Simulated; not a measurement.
## Computed properties of Li2Se

Li2Se:
```xyz
3
Lattice="0.0000 3.0031 3.0031 3.0031 0.0000 3.0031 3.0031 3.0031 0.0000" Properties=species:S:1:pos:R:3 pbc="T T T"
Li     1.5016     1.5016     1.5016
Li     4.5047     4.5047     4.5047
Se     0.0000     0.0000     0.0000
```

Space group Fm-3m (No. 225), anti-fluorite; conventional cell a = b = c = 6.006 Å, α = β = γ = 90.00°.

Method: PBE in a plane-wave PAW code. Structure relaxed to zero pressure with the same functional. Other levels are named where they apply.

### Cell and energy

```json
{
  "volume_per_atom": "18.06 Å³",
  "density": "2.85 g/cm³",
  "Formation energy from the elements (no fitted shifts)": "-122 kJ/mol-atom"
}
```

### Electronic structure

```json
{
  "band_gap": "2.98 eV (indirect)",
  "valence_band_maximum": "at Γ",
  "conduction_band_minimum": "at X (3 equivalent valleys)",
  "smallest_direct_gap_on_the_standard_path": "3.38 eV",
  "electron_effective_mass": "0.32, 0.32, 0.63 mₑ (principal values)",
  "Electron effective mass with spin–orbit coupling": "0.32, 0.32, 0.63 mₑ (principal values)",
  "Hole effective mass, band 1 of 3 at the edge": "0.83 along [100], 6.1 along [110], 1.9 along [111] (mₑ)",
  "Hole effective mass, band 2 of 3 at the edge": "0.83 along [100], 0.83 along [110], 1.9 along [111] (mₑ)",
  "Hole effective mass, band 3 of 3 at the edge": "0.36 along [100], 0.26 along [110], 0.24 along [111] (mₑ)",
  "Hole effective mass with spin–orbit coupling, band 1 of 2 at the edge": "0.80 along [100], 1.5 along [110], 1.9 along [111] (mₑ)",
  "Hole effective mass with spin–orbit coupling, band 2 of 2 at the edge": "0.42 along [100], 0.34 along [110], 0.32 along [111] (mₑ)",
  "HSE06 gap on the PBE cell": "3.82 eV",
  "Gap with spin–orbit coupling": "2.85 eV"
}
```

### Mechanics

```json
{
 "Bulk modulus (Birch–Murnaghan fit)": "33.7 GPa",
 "Pressure derivative B′": "3.9",
 "Elastic constants (relaxed ions, GPa)": "C11 = 66.6, C12 = 17.2, C44 = 27.7",
 "mechanical_stability": "stable (all eigenvalues of C positive)",
 "hill_bulk_and_shear_moduli": "33.7 and 26.4 GPa",
 "Young's modulus": "62.9 GPa",
 "Poisson's ratio": "0.19",
 "debye_temperature_from_the_elastic_constants": "381 K"
}
```

### Dielectric response

```json
{
 "Electronic dielectric constant ε∞ (DFPT)": "4.34",
 "Static dielectric constant ε0 (ions relaxed, cell fixed)": "8.21",
 "Born charges (a third of the trace)": "Li +0.96, Se -1.92 e"
}
```

### Phonons

```json
{
  "Highest zone-centre frequency (without LO–TO term)": "338 cm⁻¹",
  "zone_centre_stability": "no imaginary mode at Γ",
  "dynamical_stability_on_the_path": "stable (no imaginary branch)",
  "zero_point_energy": "45.2 meV/atom",
  "Vibrational entropy at 300 K": "26.0 J/(K·mol of atoms)"
}
```

### Charges

```json
{
 "bader_charges": "Li +0.86, Se -1.72 e"
}
```

Measured values beside these (the calculation is for a static lattice, so differences also hold thermal and zero-point effects unless the basis says static lattice):

```tsv
quantity	measured	PBE	basis and source
a (Å)	6.002	6.006	temperature not stated; as given in Syrotyuk, Shved, Condensed Matter Physics (2015), arXiv:1510.06546
ΔH_f (eV/atom)	-1.45	-1.27	room temperature; 298 K; as given in Yubo Zhang, Daniil A. Kitchaev, Julia Yang et al., npj Computational Materials (2018), doi:10.1038/s41524-018-0065-z
```

Symmetry was held in the PBE relaxation. The references are the lowest solids computed at this level, not always the standard phases. Spin–orbit coupling is left out wherever it is not named.

Potentials: the later of the program's two PAW sets.
